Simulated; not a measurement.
With PBEsol (plane waves, PAW), ScCuO$_{2}$ in the trigonal phase (R-3m; Sc on 3b, Cu on 3a, O on 6c) relaxes to a = 3.202 Å, c = 16.933 Å. Sc has 6 nearest neighbours from 2.11 Å (octahedral); Cu has 2 nearest neighbours from 1.81 Å (linear). Against the elements it lies at -2.38 eV/atom, with no fitted shifts.

It is gapped at this level: 2.19 eV (direct). The valence maximum lies at L and the conduction minimum at L (3 equivalent valleys). The screened hybrid HSE06 puts the gap at 3.59 eV. Electrons at the band edge weigh 0.32, 0.95, 2.0 mₑ (principal values).

The bulk modulus is 141 GPa.

Measured, for comparison: gap (eV) 3.93 [optical gap; temperature not stated; as given in Xiaoming Wang, Weiwei Meng, Yanfa Yan, Journal of Applied Physics (2017), arXiv:1706.03877] against 2.19; HSE06 3.59. The calculation is for a static lattice.

The first step of the workflow began from a Materials Project structure, measured or hypothetical; the Crystallography Open Database files this formula in space group No. 166, but the cells were not matched. Whether it is the stable phase at ambient conditions was not checked. The PBEsol relaxation kept the symmetry of its start; its stability against distortions is not shown here. The run is not spin-polarised. No Hubbard U is applied. The references are the lowest solids computed at this level, not always the standard phases (solids in place of the gases).

Potentials: the later of the program's two PAW sets.
